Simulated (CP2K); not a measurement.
# C4H4S (thiophene), step by step

Wanted: a geometry optimisation (PDG), then molecular dynamics (PDG) of C4H4S (thiophene). 

The results are computed with CP2K 2026.2.

2 further runs of the same task are left out: 2 set aside as unsound or not needed.

**Experimental background.**

From NIST CCCBDB, for the gas: dipole moment 0.55 D.

From CRC Handbook of Chemistry and Physics, for the gas at 298.15 K: heat of formation 27.5 kcal/mol.

The runs below are set against these values where they give the same quantity.

**1. Starting point**

C4H4S: 9 atoms, total charge 0, spin state singlet. As SMILES, `c1ccsc1`. The shape is that of a GFN2-xTB optimisation. The run starts from this shape.

Bond lengths: C1–C2 1.414 Å, C2–C3 1.356 Å, C3–S4 1.719 Å, C1–C5 1.356 Å, S4–C5 1.720 Å, C1–H6 1.075 Å, C2–H7 1.075 Å, C3–H8 1.072 Å, C5–H9 1.072 Å. Some angles: C1–C2–C3 112.5°, C2–C1–C5 112.5°, C2–C3–S4 112.0°, C3–S4–C5 91.0°, C1–C5–S4 112.0°, C1–C2–H7 123.7°, C3–C2–H7 123.8°, C2–C1–H6 123.8°, C5–C1–H6 123.7°, C2–C3–H8 128.7°.

**2. A geometry optimisation at PDG (run 1)**

File job.inp:

```
&GLOBAL
  PROJECT job
  RUN_TYPE GEO_OPT
  PRINT_LEVEL LOW
&END GLOBAL

&FORCE_EVAL
  METHOD QS
  &DFT
    &QS
      METHOD PDG
      EPS_DEFAULT 1.0E-10
      &SE
        &COULOMB
          CUTOFF [angstrom] 50
          RC_RANGE [angstrom] 0
        &END COULOMB
        &EXCHANGE
          CUTOFF [angstrom] 50
          RC_RANGE [angstrom] 0
        &END EXCHANGE
      &END SE
    &END QS
    &POISSON
      PERIODIC NONE
      POISSON_SOLVER ANALYTIC
    &END POISSON
    &SCF
      SCF_GUESS ATOMIC
      EPS_SCF 1.0E-07
      MAX_SCF 150
      ADDED_MOS 2
      &DIAGONALIZATION
        ALGORITHM STANDARD
      &END DIAGONALIZATION
      &MIXING
        METHOD DIRECT_P_MIXING
        ALPHA 0.4
      &END MIXING
    &END SCF
    &PRINT
      &MOMENTS
        PERIODIC F
        REFERENCE COM
        MAX_MOMENT 1
      &END MOMENTS
      &MULLIKEN OFF
      &END MULLIKEN
      &HIRSHFELD OFF
      &END HIRSHFELD
    &END PRINT
  &END DFT
  &SUBSYS
    &CELL
      ABC 14 14.3 10.4
      PERIODIC NONE
    &END CELL
    &COORD
      UNIT bohr
      C      0.3537945     1.8429932     0.0234326
      C      1.8277242    -0.3796271     0.1983457
      C      0.4097115    -2.5098398     0.0649121
      S     -2.7528018    -1.8480955    -0.2793582
      C     -2.1455572     1.3439921    -0.2427164
      H      1.1279397     3.7204739     0.0922942
      H      3.8481249    -0.3782665     0.4155319
      H      1.0156900    -4.4404029     0.1462081
      H     -3.6846258     2.6487535    -0.4186688
    &END COORD
    &TOPOLOGY
      &CENTER_COORDINATES
      &END CENTER_COORDINATES
    &END TOPOLOGY
  &END SUBSYS
&END FORCE_EVAL

&MOTION
  &GEO_OPT
    OPTIMIZER BFGS
    MAX_ITER 100
    MAX_FORCE 4.5E-04
    RMS_FORCE 3.0E-04
  &END GEO_OPT
  &PRINT
    &TRAJECTORY
      &EACH
        GEO_OPT 1
      &END EACH
    &END TRAJECTORY
    &FORCES ON
      &EACH
        GEO_OPT 1
      &END EACH
    &END FORCES
    &RESTART OFF
    &END RESTART
    &RESTART_HISTORY OFF
    &END RESTART_HISTORY
  &END PRINT
&END MOTION
```

The run is started by

```sh
OMP_NUM_THREADS=1 cp2k.psmp job.inp > job.out
```

The log of the run:

```text
CP2K| version string:                                       CP2K version 2026.2
[...]
 GLOBAL| Method name                                                        CP2K
[...]
 GLOBAL| Run type                                                        GEO_OPT
[...]
                             - Atoms:                                          9
[...]
                             - Spherical basis functions:                     24
[...]
 Number of electrons:                                                         26
[...]
     1 P_Mix/Diag. 0.40E+00    0.0     0.79965182       -19.3019178058 -1.93E+01
[...]
  *** SCF run converged in    17 steps ***
[...]
 ENERGY| Total FORCE_EVAL ( QS ) energy [hartree]            -26.202197585946557
[...]
 OPT| Step number                                                              0
[...]
 OPT| Total energy [hartree]                                      -26.2021975859
[...]
 OPT| Step number                                                              5
[...]
 OPT| Total energy [hartree]                                      -26.2058683094
[...]
 OPT| Step number                                                              6
[...]
 OPT| Total energy [hartree]                                      -26.2058722310
[...]
 ***                    GEOMETRY OPTIMIZATION COMPLETED                      ***
[...]
    14 DIIS/Diag.  0.30E-07    0.0     0.00000008       -26.2058722310  7.11E-15
  *** SCF run converged in    14 steps ***
  Core-core repulsion energy [eV]:                           1727.02121257878730
  Core Hamiltonian energy [eV]:                             -1084.31575802063958
  Two-electron integral energy [eV]:                        -2711.60700626596190
  Electronic energy [eV]:                                   -2440.11926115362076
  Total energy [eV]:                                         -713.09804857483323
  Atomic reference energy [eV]:                               714.09055255900591
  Heat of formation [kcal/mol]:                                22.88768741375141
[...]
 SE_DIPOLE| Moment [Debye]          0.34141578       0.22919871       0.03486672
 SE_DIPOLE| Derivative [a.u.]       0.00000000       0.00000000       0.00000000
 ENERGY| Total FORCE_EVAL ( QS ) energy [hartree]            -26.205872231044943
[...]
```

Run time: 0.71 s. Hardware: 1 thread of Arm Neoverse N1, shared host; peak memory 0.14 GiB.

Step by step:

```tsv
step	energy from the first frame kept (eV)	largest force (eV/Å)
1	0.0000	0.6293
2	-0.0084	0.3937
3	-0.0106	0.1447
4	-0.0114	0.0955
5	-0.0116	0.0422
6	-0.0117	0.0027
7	-0.0117	0.0027
```

After the run. Bond lengths: C1–C2 1.436 Å, C2–C3 1.371 Å, C3–S4 1.692 Å, C1–C5 1.371 Å, S4–C5 1.692 Å, C1–H6 1.098 Å, C2–H7 1.098 Å, C3–H8 1.094 Å, C5–H9 1.094 Å. Some angles: C1–C2–C3 111.7°, C2–C1–C5 111.7°, C2–C3–S4 112.0°, C3–S4–C5 92.7°, C1–C5–S4 112.0°, C1–C2–H7 123.1°, C3–C2–H7 125.2°, C2–C1–H6 123.1°, C5–C1–H6 125.2°, C2–C3–H8 124.7°.

**3. A short trajectory at PDG (NVE dynamics) (run 2)**

File mol.inp:

```
&GLOBAL
    PROJECT mol
    RUN_TYPE MD
    PRINT_LEVEL LOW
    SEED 4205
&END GLOBAL

&FORCE_EVAL
    METHOD QUICKSTEP
    &DFT
        CHARGE 0
        MULTIPLICITY 1
        &QS
            METHOD PDG
            EPS_DEFAULT 1.0E-10
            &SE
                &COULOMB
                    CUTOFF [angstrom] 50
                    RC_RANGE [angstrom] 0
                &END COULOMB
                &EXCHANGE
                    CUTOFF [angstrom] 50
                    RC_RANGE [angstrom] 0
                &END EXCHANGE
            &END SE
        &END QS
        &POISSON
            PERIODIC NONE
            POISSON_SOLVER ANALYTIC
        &END POISSON
        &SCF
            SCF_GUESS ATOMIC
            EPS_SCF 1.0E-07
            MAX_SCF 150
            ADDED_MOS 2
            &DIAGONALIZATION
                ALGORITHM STANDARD
            &END DIAGONALIZATION
            &MIXING
                METHOD DIRECT_P_MIXING
                ALPHA 0.4
            &END MIXING
        &END SCF
        &PRINT
            &MOMENTS
                PERIODIC F
                REFERENCE COM
                MAX_MOMENT 1
            &END MOMENTS
            &MULLIKEN OFF
            &END MULLIKEN
            &HIRSHFELD OFF
            &END HIRSHFELD
        &END PRINT
    &END DFT
    &SUBSYS
        &CELL
            ABC [angstrom] 14 14.4 10.4
            PERIODIC NONE
        &END CELL
        &COORD
            UNIT bohr
            C     13.4740005    15.7216029     9.8481697
            C     14.9701515    13.4657499    10.0273385
            C     13.5057781    11.3319203     9.8878200
            S     10.4036434    12.0302781     9.5487899
            C     10.9534724    15.1802663     9.5817278
            H     14.2857701    17.6293741     9.9199359
            H     17.0327667    13.4876500    10.2483816
            H     14.2327482     9.3989686     9.9819435
            H      9.4584364    16.5975723     9.4091486
        &END COORD
        &TOPOLOGY
            &CENTER_COORDINATES
            &END CENTER_COORDINATES
        &END TOPOLOGY
    &END SUBSYS
&END FORCE_EVAL

&MOTION
    &MD
        ENSEMBLE NVE
        STEPS 30
        TIMESTEP 1
        TEMPERATURE 300
    &END MD
    &PRINT
        &TRAJECTORY
            &EACH
                MD 1
            &END EACH
        &END TRAJECTORY
        &FORCES ON
            &EACH
                MD 1
            &END EACH
        &END FORCES
        &RESTART OFF
        &END RESTART
        &RESTART_HISTORY OFF
        &END RESTART_HISTORY
    &END PRINT
&END MOTION
```

The run is started by

```sh
OMP_NUM_THREADS=1 cp2k.psmp mol.inp > mol.out
```

The log of the run:

```text
CP2K| version string:                                       CP2K version 2026.2
[...]
 GLOBAL| Method name                                                        CP2K
[...]
 GLOBAL| Run type                                                             MD
[...]
                             - Atoms:                                          9
[...]
                             - Spherical basis functions:                     24
[...]
 Number of electrons:                                                         26
[...]
     1 P_Mix/Diag. 0.40E+00    0.0     0.78872736       -19.3535136343 -1.94E+01
[...]
  *** SCF run converged in    17 steps ***
[...]
 ENERGY| Total FORCE_EVAL ( QS ) energy [hartree]            -26.205872231082296
[...]
 MD| Step number                                                               1
[...]
    14 DIIS/Diag.  0.40E-07    0.0     0.00000006       -26.2010584646 -6.39E-14
  *** SCF run converged in    14 steps ***
  Core-core repulsion energy [eV]:                           1725.75567833739956
  Core Hamiltonian energy [eV]:                             -1083.58121817855454
  Two-electron integral energy [eV]:                        -2710.28303897232126
  Electronic energy [eV]:                                   -2438.72273766471517
  Total energy [eV]:                                         -712.96705932731584
  Atomic reference energy [eV]:                               714.09055255900591
  Heat of formation [kcal/mol]:                                25.90837146092067
[...]
 SE_DIPOLE| Moment [Debye]          0.38222652       0.26289524      -0.10243853
 SE_DIPOLE| Derivative [a.u.]       0.00021929       0.00006963       0.00004518
 ENERGY| Total FORCE_EVAL ( QS ) energy [hartree]            -26.201058464563602
[...]
 MD| Temperature [K]                             158.935687           145.467862
[...]
```

Wall time 1.6 s (1 thread of Arm Neoverse N1, shared host); peak memory 0.14 GiB.

The path in brief:

```tsv
step	potential energy change (eV)	largest force (eV/Å)	temperature (K)
0	0.0000	0.0026	300
2	0.0581	1.9178	239
4	0.1157	2.4441	175
6	0.1727	1.9584	112
8	0.2134	1.5666	69
10	0.1625	1.4355	123
12	0.1324	1.4673	156
14	0.1213	1.4978	169
16	0.1154	1.7093	173
18	0.1776	2.9459	108
20	0.1800	2.7930	104
22	0.1548	1.4351	130
24	0.1670	1.1325	119
26	0.1310	1.2886	157
28	0.1326	1.7942	156
30	0.1310	1.7437	159
```

**4. Summary of results**

```
                                                           quantity          value
                                run 1, PDG: total energy at the end   -26.20587 Eh
run 1, PDG: dipole moment (of the density that the program reports)         0.41 D
                                      run 1, PDG: heat of formation  22.9 kcal/mol
                     run 2, PDG: potential energy of the last frame   -26.20106 Eh
```

**Reading.** The optimisation (run 1, PDG) took 6 steps and changed the energy by -0.100 eV. At PDG: The measured dipole moment is 0.55 D (NIST CCCBDB); the computed value is 0.14 D (25 %) too low. At PDG: The measured heat of formation at 298 K is 27.5 kcal/mol (CRC Handbook of Chemistry and Physics); the method is off by -4.6 kcal/mol. 
